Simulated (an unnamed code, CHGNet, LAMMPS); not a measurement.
How well does each level of theory give the lattice constant a of rock-salt NiO?

Reference value: 4.170 Å (measured, 5 K, zero-point motion not removed, pseudo-cubic cell; as tabulated in Yang et al. (2022), arXiv:2205.02972).

| level (code) | value (Å) |
|---|---|
| ionic model lewis1985b (shell model, LAMMPS) | 4.178 |
| CHGNet 0.3.0 | 4.225 |
| LDA (unnamed code) | (withheld) |
| PBE (unnamed code) | (withheld) |
| PBE-D3(BJ) (unnamed code) | 4.170 |
| PBE-D4 (unnamed code) | 4.162 |
| rVV10 (unnamed code) | 4.219 |
| PBE+U (ortho-atomic projectors) (unnamed code) | (withheld) |
| r²SCAN (unnamed code) | 4.163 |

Task: Fill in the missing entries.

Result: 
- LDA (unnamed code), value (Å): 4.061
- PBE (unnamed code), value (Å): 4.192
- PBE+U (ortho-atomic projectors) (unnamed code), value (Å): 4.255

Differences against the reference: ionic model lewis1985b +0.19 %, CHGNet 0.3.0 +1.32 %, LDA -2.61 %, PBE +0.53 %, PBE-D3(BJ) 0.00 %, PBE-D4 -0.19 %, rVV10 +1.18 %, PBE+U (ortho-atomic projectors) +2.04 %, r²SCAN -0.17 %.

Once the reference is moved by up to 0.33 % (a margin picked here for doubts on the reference and the settings, and for temperature and zero-point motion) and values within 0.10 % count as equal, the nearest can be PBE-D3(BJ) (0.00 %), r²SCAN (-0.17 %), ionic model lewis1985b (+0.19 %), PBE-D4 (-0.19 %) or PBE (+0.53 %). By the same margin the farthest can be LDA (-2.61 %) or PBE+U (ortho-atomic projectors) (+2.04 %).

The measured value isn't corrected to a static lattice, so vibrations enter the comparison. A static lattice is as a rule a little smaller than the measured one. Spin-polarised runs: LDA (opposed moments), PBE (opposed moments), PBE-D3(BJ) (opposed moments), PBE-D4 (opposed moments), rVV10 (opposed moments), PBE+U (ortho-atomic projectors) (opposed moments), r²SCAN (opposed moments). PBE-D3(BJ), PBE-D4: a distance lies near a switch of the dispersion term, which can move the cell. PBE+U (ortho-atomic projectors): results with U depend on the projectors and the PAW data. PBE+U (ortho-atomic projectors) takes U_eff Ni 6.2 eV. Cutoffs and k meshes differ between the levels. The unnamed code's density-functional and Hartree–Fock values are scalar-relativistic unless marked +SOC, with PAW data made under PBE.

Empirical potentials (ionic model lewis1985b) are fitted to chosen data: where that held the value shown, agreement is built in, and what lay outside the fit can be far off. Machine-learned potentials (CHGNet 0.3.0) are trained on DFT data: a solid inside that data is no test of them.

Differences are worked out from the printed values.
